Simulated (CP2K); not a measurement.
# C2H6S (dimethyl sulfide): AM1

What is the vertical ionisation energy of C2H6S (dimethyl sulfide) at AM1? 

The results are computed with CP2K 2026.2.

4 further runs of the same task are left out: 1 that didn't finish, 3 set aside as unsound or not needed.

**The experiment to reproduce.**

NIST CCCBDB quotes, for the gas: dipole moment 1.5 D.

The runs below are set against these values where they give the same quantity.

### 1 The system as given

C2H6S has 9 atoms, charge 0, and is taken as a singlet. As SMILES, `CSC`. The coordinates come from a PBE0-D4/def2-TZVP relaxation.

Bond lengths: C1–S2 1.795 Å, S2–C3 1.795 Å, C1–H4 1.092 Å, C1–H5 1.090 Å, C1–H6 1.092 Å, C3–H7 1.092 Å, C3–H8 1.090 Å, C3–H9 1.092 Å. Some angles: C1–S2–C3 99.4°, S2–C1–H4 111.2°, S2–C1–H5 107.2°, S2–C1–H6 111.2°, S2–C3–H7 111.2°, S2–C3–H8 107.2°, S2–C3–H9 111.2°, H4–C1–H5 108.7°, H4–C1–H6 109.7°, H5–C1–H6 108.7°.

### 2 The energy at AM1

Input file molecule.xyz:

```xyz
9

C     -0.474900     1.046900    -0.732500
S      0.826500    -0.185400    -0.836000
C      0.522600    -1.063400     0.700100
H     -1.461300     0.579200    -0.706700
H     -0.404700     1.666000    -1.627400
H     -0.347400     1.684100     0.145100
H     -0.474300    -1.508800     0.710500
H      1.262800    -1.861300     0.767400
H      0.639300    -0.403800     1.562500
```

Input file qs.inp:

```
&FORCE_EVAL
 METHOD QUICKSTEP
 &DFT
  &QS
   METHOD AM1
   EPS_DEFAULT 1.0E-10
   &SE
    &COULOMB
     CUTOFF [angstrom] 50
     RC_RANGE [angstrom] 0
    &END
    &EXCHANGE
     CUTOFF [angstrom] 50
     RC_RANGE [angstrom] 0
    &END
   &END
  &END
  &POISSON
   PERIODIC NONE
   POISSON_SOLVER ANALYTIC
  &END
  &SCF
   SCF_GUESS ATOMIC
   EPS_SCF 1.0E-07
   MAX_SCF 100
   ADDED_MOS 2
   &DIAGONALIZATION
    ALGORITHM STANDARD
   &END
   &MIXING
    METHOD DIRECT_P_MIXING
    ALPHA 0.4
   &END
  &END
  &PRINT
   &MOMENTS
    PERIODIC F
    REFERENCE COM
    MAX_MOMENT 1
   &END
   &MO ON
    ENERGIES T
    OCCUPATION_NUMBERS T
    NDIGITS 6
    &EACH
     QS_SCF 0
    &END
    ADD_LAST NUMERIC
   &END
   &HIRSHFELD OFF
   &END
  &END
 &END
 &SUBSYS
  &CELL
   ABC 14.7 15.5 15.2
   PERIODIC NONE
  &END
  &TOPOLOGY
   COORD_FILE_NAME molecule.xyz
   COORD_FILE_FORMAT XYZ
   &CENTER_COORDINATES
   &END
  &END
 &END
&END

&GLOBAL
 PROJECT qs
 RUN_TYPE ENERGY
 PRINT_LEVEL MEDIUM
&END
```

The run is started by

```
$ OMP_NUM_THREADS=1 cp2k.psmp -i qs.inp > qs.out 2>&1
```

Output:

```text
CP2K| version string:                                       CP2K version 2026.2
[...]
 GLOBAL| Method name                                                        CP2K
[...]
 GLOBAL| Run type                                                         ENERGY
[...]
                             - Atoms:                                          9
[...]
                             - Spherical basis functions:                     18
[...]
 Number of electrons:                                                         20
[...]
     1 P_Mix/Diag. 0.40E+00    0.0     0.77650690       -14.7117782497 -1.47E+01
[...]
    16 DIIS/Diag.  0.24E-07    0.0     0.00000005       -19.5990404659 -2.13E-14
  *** SCF run converged in    16 steps ***
  Core-core repulsion energy [eV]:                           1021.90345246651316
  Core Hamiltonian energy [eV]:                              -822.93850075439423
  Two-electron integral energy [eV]:                        -1464.56393009777253
  Electronic energy [eV]:                                   -1555.22046580328060
  Total energy [eV]:                                         -533.31701333676733
  Atomic reference energy [eV]:                               532.99883994647462
  Heat of formation [kcal/mol]:                                -7.33725326701119
[...]
 SE_DIPOLE| Moment [Debye]          1.19509766      -0.26377275      -1.22066664
 SE_DIPOLE| Derivative [a.u.]       0.00000000       0.00000000       0.00000000
 ENERGY| Total FORCE_EVAL ( QS ) energy [hartree]            -19.599040465862608
[...]
```

Run time: 0.42 s. Hardware: 1 thread of Arm Neoverse N1, shared host; peak memory 0.14 GiB.

### 3 The doublet cation

molecule.xyz is that of step 2.

Input file job.inp:

```
&GLOBAL
  PROJECT job
  RUN_TYPE ENERGY
  PRINT_LEVEL MEDIUM
&END
&FORCE_EVAL
  METHOD Quickstep
  &DFT
    CHARGE 1
    MULTIPLICITY 2
    UKS T
    ! Quickstep
    &QS
      METHOD AM1
      EPS_DEFAULT 1.0E-10
      &SE
        &COULOMB
          CUTOFF [angstrom] 50
          RC_RANGE [angstrom] 0
        &END
        &EXCHANGE
          CUTOFF [angstrom] 50
          RC_RANGE [angstrom] 0
        &END
      &END
    &END
    &POISSON
      PERIODIC NONE
      POISSON_SOLVER ANALYTIC
    &END
    &SCF
      SCF_GUESS ATOMIC
      EPS_SCF 1.0E-07
      MAX_SCF 100
      ADDED_MOS 2
      &DIAGONALIZATION
        ALGORITHM STANDARD
      &END
      &MIXING
        METHOD DIRECT_P_MIXING
        ALPHA 0.4
      &END
    &END
    &PRINT
      &MOMENTS
        PERIODIC F
        REFERENCE COM
        MAX_MOMENT 1
      &END
      &MO ON
        ENERGIES T
        OCCUPATION_NUMBERS T
        NDIGITS 6
        &EACH
          QS_SCF 0
        &END
        ADD_LAST NUMERIC
      &END
      &HIRSHFELD OFF
      &END
    &END
  &END
  &SUBSYS
    ! vacuum box
    &CELL
      ABC [angstrom] 14.7 15.5 15.2
      PERIODIC NONE
    &END
    &TOPOLOGY
      COORD_FILE_NAME molecule.xyz
      COORD_FILE_FORMAT XYZ
      &CENTER_COORDINATES
      &END
    &END
  &END
&END
```

The run is started by

```
$ OMP_NUM_THREADS=1 cp2k.psmp -i job.inp > job.out 2>&1
```

Output:

```text
CP2K| version string:                                       CP2K version 2026.2
[...]
 GLOBAL| Method name                                                        CP2K
[...]
 GLOBAL| Run type                                                         ENERGY
[...]
                             - Atoms:                                          9
[...]
                             - Spherical basis functions:                     18
[...]
 Number of electrons:                                                         10
[...]
     1 P_Mix/Diag. 0.40E+00    0.0     0.38421713       -14.3094068687 -1.43E+01
[...]
    19 DIIS/Diag.  0.24E-07    0.0     0.00000004       -19.2932593687 -2.77E-13
  *** SCF run converged in    19 steps ***
  Core-core repulsion energy [eV]:                           1021.90345246651316
  Core Hamiltonian energy [eV]:                              -789.69076700335756
  Two-electron integral energy [eV]:                        -1514.41794397973945
  Electronic energy [eV]:                                   -1546.89973899322740
  Total energy [eV]:                                         -524.99628652671402
  Atomic reference energy [eV]:                               532.99883994647462
  Heat of formation [kcal/mol]:                               184.54328053504690
[...]
 SE_DIPOLE| Moment [Debye]          0.25443364      -0.05617014      -0.25993881
 SE_DIPOLE| Derivative [a.u.]       0.00000000       0.00000000       0.00000000
 ENERGY| Total FORCE_EVAL ( QS ) energy [hartree]            -19.293259368733711
[...]
```

Wall time 0.44 s (1 thread of Arm Neoverse N1, shared host); peak memory 0.14 GiB.

### 4 Outcome

Level: AM1.

```
                                          quantity           value
                       singlet C2H6S: total energy    -19.59904 Eh
                      singlet C2H6S: dipole moment          1.73 D
                        singlet C2H6S: HOMO energy        -8.58 eV
                        singlet C2H6S: LUMO energy         0.91 eV
                      singlet C2H6S: HOMO–LUMO gap         9.49 eV
                  singlet C2H6S: heat of formation   -7.3 kcal/mol
                      doublet cation: total energy    -19.29326 Eh
doublet cation: HOMO energy (highest over α and β)       -17.01 eV
 doublet cation: LUMO energy (lowest over α and β)        -8.07 eV
                 doublet cation: heat of formation  184.5 kcal/mol
vertical ionisation energy (to the doublet cation)        8.321 eV
```

The vertical ionisation energy comes to 8.32 eV (803 kJ/mol). The measured dipole moment is 1.50 D (NIST CCCBDB); the computed value is 0.23 D (15 %) too high.
